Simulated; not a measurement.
# SiOs, first-principles data

SiOs:
```
CELL_PARAMETERS angstrom
      4.74284     0.00000     0.00000
      0.00000     4.74284     0.00000
      0.00000     0.00000     4.74284
ATOMIC_POSITIONS crystal
  Si 0.16335 0.33665 0.66335
  Si 0.33665 0.66335 0.16335
  Si 0.66335 0.16335 0.33665
  Si 0.83665 0.83665 0.83665
  Os 0.87410 0.62590 0.37410
  Os 0.62590 0.37410 0.87410
  Os 0.37410 0.87410 0.62590
  Os 0.12590 0.12590 0.12590
```

Space group P2_13 (No. 198); conventional cell a = b = c = 4.743 Å, α = β = γ = 90.00°.

Method: DFT-PBEsol with PAW potentials. Geometry: relaxed at this level of theory. Other levels are named where they apply.

**Cell and energy**

* **Volume per atom**: 13.34 Å³
* **Density**: 13.59 g/cm³
* **Formation energy from the elements (no fitted shifts)**: -0.41 eV/atom

**Electronic structure**

- Band gap = 0.49 eV (indirect)
- Valence-band maximum = on the Γ–X line, 54 % of the way from Γ
- Conduction-band minimum = off the standard path, at k = (0.000, -0.094, 0.391) in fractions of the reciprocal vectors
- Smallest direct gap on the standard path = 0.56 eV
- Electron effective mass = 0.68, 3.3, 3.5 mₑ (principal values)
- Hole effective mass = 0.67, 2.2, 4.8 mₑ (principal values)
- HSE06 gap on the PBEsol cell = 1.14 eV
- Gap with spin–orbit coupling = 0.19 eV

**Mechanics**

- Bulk modulus (Birch–Murnaghan fit): 233 GPa
- Pressure derivative B′: 5.2

Measured values beside these (the calculation is for a static lattice, so differences also hold thermal and zero-point effects unless the basis says static lattice):

```tsv
quantity	measured	PBEsol	basis and source
ΔH_f (eV/atom)	-0.41	-0.41	room temperature; 298 K; as given in Amanda Wang, Ryan Kingsbury, Matthew McDermott et al., Scientific Reports (2021), doi:10.1038/s41598-021-94550-5
```

The first step of the workflow began from a Materials Project structure, measured or hypothetical; the Crystallography Open Database files this formula in space group No. 198, but the cells were not matched. Its standing as an ambient phase is unchecked. The PBEsol relaxation kept the symmetry of its start; its stability against distortions is not shown here. No spin polarisation was allowed. The references are the lowest solids computed at this level, not always the standard phases. Scalar-relativistic: spin–orbit coupling is off unless named, which matters more the heavier the elements.

Potentials: the later of the program's two PAW sets.
